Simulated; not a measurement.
According to PBE+D3(BJ) (plane waves, PAW), Ca in the fcc (Cu type) structure (Fm-3m) relaxes to a = 5.435 Å. Ca has 12 nearest neighbours from 3.84 Å (cuboctahedral).

Electronic character: metallic (no gap).

Measured, for comparison: a (Å) 5.553 [static lattice; 0 K; as given in Gábor I. Csonka, John P. Perdew, Adrienn Ruzsinszky et al., Physical Review B (2009), arXiv:0903.4037] against 5.435. The calculation is for a static lattice.

The cell was relaxed with PBE+D3(BJ) under the symmetry of its start. The pairwise dispersion correction was not fitted to metals.

Potentials: the earlier of the program's two PAW sets.
